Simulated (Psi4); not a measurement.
# UM06-2X/def2-TZVP (density fitting with cc-pvqz-jkfit, sweep point 5) run of OH (SMILES [OH])

What is the vertical doublet–quartet gap of OH at UM06-2X/def2-TZVP (density fitting with cc-pvqz-jkfit, sweep point 5)? 

Program for the calculation: Psi4 1.11.

2 further runs of the same task are left out: 2 set aside as unsound or not needed.

**Experimental background.**

The best established values for the free radical concern the A ²Σ⁺–X ²Π transition. Comb-referenced laser-induced fluorescence on a cold molecular beam puts the v = 0 origin of A at 971954529.2 MHz for ¹⁶OH and at 973940524.8 MHz for ¹⁶OD, the latter with errors of 0.021 and 0.062 MHz [1]. These are origins of an effective Hamiltonian written in N². The stretch is softer in A than in X, so zero-point energy lowers the origin by roughly 280 cm⁻¹ in OH and 200 cm⁻¹ in OD relative to the difference between the potential minima.

For OD, a fit to earlier term values gives 32528.873 cm⁻¹, counted from the lowest X level [2]. This is about 42 cm⁻¹ above the beam value because the zero of energy differs.

The rotational constants of A (v = 0) are 508601.5809 ± 0.0053 MHz for OH and 271124.841 ± 0.013 MHz for OD [1]. For X (v = 0), a global fit from earlier work gives 555661.4693 and 296158.6891 MHz [1], while another set based on earlier data has 18.5504 and 9.8831 cm⁻¹ [2]. The two OH values differ by about 0.016 cm⁻¹, probably through the form of the Hamiltonian. The spin-orbit constant of X in OH, also from earlier data, is −139.0746 cm⁻¹ [2].

Hyperfine constants of A (v = 0) come from fits that join the beam lines to earlier splittings. For the proton, b_F is 772.077 ± 0.026 MHz and c is 161.732 ± 0.068 MHz; for the deuteron they are 118.468 ± 0.020 and 24.863 ± 0.056 MHz, with eQq₀ = 0.277 ± 0.026 MHz [1]. The ratios of H to D, near 6.5, are those expected from the nuclear moments.

The D ²Σ⁻ state was measured by vacuum-ultraviolet Fourier-transform absorption in discharges through water vapour and helium. Counted from the lowest X level, its v = 0 and v = 1 origins are 81798.3457 ± 0.0084 and 84361.745 ± 0.033 cm⁻¹ in OH, and 81904.8700 ± 0.0092 and 83813.5024 ± 0.0059 cm⁻¹ in OD [2]. The vibrational intervals are thus 2563.40 and 1908.63 cm⁻¹. In OD, B is 8.22893 ± 0.00045 cm⁻¹ for v = 0 and 8.0568 ± 0.0059 cm⁻¹ for v = 1 [2].

Matrix values are less direct. The OH stretch lies at 3548.5 cm⁻¹ in irradiated, carbon-doped solid argon at 10 K [4]. A harmonic frequency for the free radical should be roughly 190 cm⁻¹ higher, mostly through anharmonicity, with some 20 cm⁻¹ due to the matrix. In solid neon at 7 K, OH from photolysed trace water shows sharp lines at 308 and 283 nm [3], which match the 0–0 and 1–0 bands of A–X.

The most doubtful value for structural comparison is B = 15.201 ± 0.014 cm⁻¹ for D (v = 0) in OH, a locally perturbed level fitted with higher-order terms [2]. It is about two per cent below what mass scaling from OD gives.

Sources

[1] "Precision spectra of $A\, ^2\Sigma^+,v'=0 \leftarrow X\, ^2\Pi_{3/2},v''=0,J''=3/2$ transitions in $^{16}$OH and $^{16}$OD" (2018, arXiv:1805.10194)
[2] "High-resolution one-photon absorption spectroscopy of the $D\,{}^2\Sigma^- \leftarrow X\,{}^2\Pi$ system of radical OH and OD" (2017, arXiv:1709.02509)
[3] "Can neutral and ionized PAHs be carriers of the UV extinction bump and the diffuse interstellar bands?" (2011, arXiv:1108.2972)
[4] "Laboratory experiments on the low temperature formation of carbonaceous grains in the ISM" (2017, arXiv:1710.08445)

This is context; the session makes no direct comparison.

## Step 1: The system as given

The species is OH (2 atoms), meant as a doublet with charge 0. As SMILES, `[OH]`. Geometry: relaxed at GFN2-xTB.

Bond lengths: O1–H2 0.963 Å.

## Step 2: The energy at UM06-2X/def2-TZVP (density fitting with cc-pvqz-jkfit, sweep point 5)

File job.py:

```python
import psi4

psi4.set_memory('1600 MB')
psi4.set_num_threads(1)
psi4.set_output_file('run.log', False)

m = psi4.geometry("""
0 2
O      0.411770    -0.131830     0.212430
H     -0.411770     0.131830    -0.212430
units angstrom
symmetry c1
""")

psi4.set_options({
    'reference': 'uks',
    'puream': True,
    'scf_type': 'df',
    'dft_radial_points': 99,
    'dft_spherical_points': 590,
    'df_basis_scf': 'cc-pvqz-jkfit',
    'maxiter': 100,
})

energy_value = psi4.energy("m06-2x/def2-TZVP")
print('E =', round(energy_value, 9))
for k, v in sorted(psi4.core.scalar_variables().items()):
    print(f'{k:45s} {v:18.10f}')
```

On the command line:

```
$ python job.py
```

run.log:

```text
[...]
  Running in c1 symmetry.
[...]
  Nuclear repulsion =    4.394007617076014
[...]
  Multiplicity = 2
[...]
  Nalpha       = 5
  Nbeta        = 4
[...]
    Number of basis functions: 37
[...]
   @DF-UKS iter   1:   -75.70208916475451   -4.85144e-01   7.36992e-03 ADIIS/DIIS
[...]
   @DF-UKS iter   8:   -75.73193873121579   -2.83552e-09   1.52797e-07 DIIS
[...]
   @S^2 Observed:                7.526560515E-01
[...]
    Orbital Energies [Eh]
    ---------------------
    Alpha Occupied:
       1A    -19.693066     2A     -1.146892     3A     -0.565959
       4A     -0.503567     5A     -0.440195
    Alpha Virtual:
       6A      0.061711     7A      0.428351     8A      0.460408
       9A      0.467598    10A      0.473514    11A      0.599812
      12A      1.244907    13A      1.267819    14A      1.481437
      15A      1.484871    16A      1.618777    17A      2.090437
      18A      2.110233    19A      2.154898    20A      2.553497
      21A      2.589949    22A      2.605038    23A      2.703023
      24A      3.690075    25A      5.083629    26A      5.084463
[...]
  @DF-UKS Final Energy:   -75.73193873121579
   => Energetics <=
    Nuclear Repulsion Energy =              4.3940076170760136
    One-Electron Energy =                -112.7079470090760793
    Two-Electron Energy =                  36.8289740073783491
    DFT Exchange-Correlation Energy =      -4.2469733465940749
    Empirical Dispersion Energy =           0.0000000000000000
    VV10 Nonlocal Energy =                  0.0000000000000000
    Total Energy =                        -75.7319387312157914
[...]
 Multipole Moments:
 ------------------------------------------------------------------------------------
     Multipole            Electronic (a.u.)      Nuclear  (a.u.)        Total (a.u.)
 ------------------------------------------------------------------------------------
 L = 1.  Multiply by 2.5417464519 to convert [e a0] to [Debye]
 Dipole X            :         -0.0000000            0.0000000           -0.0000000
 Dipole Y            :          0.0000000            0.0000000            0.0000000
 Dipole Z            :          0.1456141           -0.8493960           -0.7037819
 Magnitude           :                                                    0.7037819
[...]
```

On the terminal:

```text
E = -75.731938731
CURRENT ENERGY                                    -75.7319387312
CURRENT REFERENCE ENERGY                          -75.7319387312
DD SOLVATION ENERGY                                 0.0000000000
DFT FUNCTIONAL TOTAL ENERGY                       -75.7319387312
DFT TOTAL ENERGY                                  -75.7319387312
DFT VV10 ENERGY                                     0.0000000000
DFT XC ENERGY                                      -4.2469733466
GRID ELECTRONS ALPHA                                4.9999999991
GRID ELECTRONS BETA                                 3.9999999991
GRID ELECTRONS TOTAL                                8.9999999981
NUCLEAR REPULSION ENERGY                            4.3940076171
ONE-ELECTRON ENERGY                              -112.7079470091
PCM POLARIZATION ENERGY                             0.0000000000
PE ENERGY                                           0.0000000000
SCF ITERATION ENERGY                              -75.7319387312
SCF ITERATIONS                                      8.0000000000
SCF TOTAL ENERGY                                  -75.7319387312
TWO-ELECTRON ENERGY                                36.8289740074
XC GRID RADIAL POINTS                              99.0000000000
XC GRID SPHERICAL POINTS                          590.0000000000
XC GRID TOTAL POINTS                           113600.0000000000
```

It took 3.6 s on 1 thread of Intel Xeon 6975P-C (Granite Rapids), shared host; peak memory 0.5 GiB.

## Step 3: The quartet

File ho.py:

```python
import psi4

psi4.set_memory('1600 MB')
psi4.set_num_threads(1)
psi4.set_output_file('output.dat', False)

molecule = psi4.geometry("""
0 4
O      0.411770    -0.131830     0.212430
H     -0.411770     0.131830    -0.212430
units angstrom
symmetry c1
""")

psi4.set_options({
    'reference': 'uks',
    'puream': True,
    'scf_type': 'df',
    'dft_radial_points': 99,
    'dft_spherical_points': 590,
    'df_basis_scf': 'cc-pvqz-jkfit',
    'maxiter': 100,
})

e_tot = psi4.energy("m06-2x/def2-TZVP")
print('E =', round(e_tot, 9))
```

On the command line:

```
$ python ho.py
```

output.dat:

```text
[...]
  Running in c1 symmetry.
[...]
  Nuclear repulsion =    4.394007617076014
[...]
  Multiplicity = 4
[...]
  Nalpha       = 6
  Nbeta        = 3
[...]
    Number of basis functions: 37
[...]
   @DF-UKS iter   1:   -75.41161181371611   -1.94667e-01   5.66335e-03 DIIS/ADIIS
[...]
   @DF-UKS iter   7:   -75.43293443148059   -7.97721e-09   4.31796e-07 DIIS
[...]
   @S^2 Observed:                3.753888419E+00
[...]
    Orbital Energies [Eh]
    ---------------------
    Alpha Occupied:
       1A    -19.944831     2A     -1.378569     3A     -0.768849
       4A     -0.719183     5A     -0.719183     6A     -0.116949
    Alpha Virtual:
       7A      0.338064     8A      0.350259     9A      0.350259
      10A      0.359203    11A      0.519350    12A      1.135036
      13A      1.135036    14A      1.304533    15A      1.304533
      16A      1.499250    17A      1.961948    18A      1.961948
      19A      2.023456    20A      2.373847    21A      2.373847
      22A      2.413319    23A      2.523377    24A      3.511318
      25A      4.872132    26A      4.872132    27A      4.876457
[...]
  @DF-UKS Final Energy:   -75.43293443148059
   => Energetics <=
    Nuclear Repulsion Energy =              4.3940076170760136
    One-Electron Energy =                -110.7978084479693024
    Two-Electron Energy =                  35.1399097599044410
    DFT Exchange-Correlation Energy =      -4.1690433604917487
    Empirical Dispersion Energy =           0.0000000000000000
    VV10 Nonlocal Energy =                  0.0000000000000000
    Total Energy =                        -75.4329344314805894
[...]
 Multipole Moments:
 ------------------------------------------------------------------------------------
     Multipole            Electronic (a.u.)      Nuclear  (a.u.)        Total (a.u.)
 ------------------------------------------------------------------------------------
 L = 1.  Multiply by 2.5417464519 to convert [e a0] to [Debye]
 Dipole X            :         -0.0000000            0.0000000           -0.0000000
 Dipole Y            :          0.0000000            0.0000000            0.0000000
 Dipole Z            :          2.0433849           -0.8493960            1.1939889
 Magnitude           :                                                    1.1939889
[...]
```

Standard output:

```text
E = -75.432934431
```

Wall time 3.3 s (1 thread of Intel Xeon 6975P-C (Granite Rapids), shared host); peak memory 0.5 GiB.

## Step 4: What came out

At UM06-2X/def2-TZVP (density fitting with cc-pvqz-jkfit, sweep point 5):

| quantity | value |
| --- | --- |
| doublet: total energy | -75.73194 Eh |
| doublet: dipole moment | 1.79 D |
| doublet: HOMO energy (highest over α and β) | -11.01 eV |
| doublet: LUMO energy (lowest over α and β) | -2.66 eV |
| doublet: ⟨S²⟩ | 0.753 |
| quartet: total energy | -75.43293 Eh |
| quartet: dipole moment | 3.03 D |
| quartet: HOMO energy (highest over α and β) | -3.18 eV |
| quartet: ⟨S²⟩ | 3.754 |
| vertical energy of the quartet above the doublet | 8.136 eV |

At this shape the quartet lies 8.14 eV (785 kJ/mol) above the doublet.
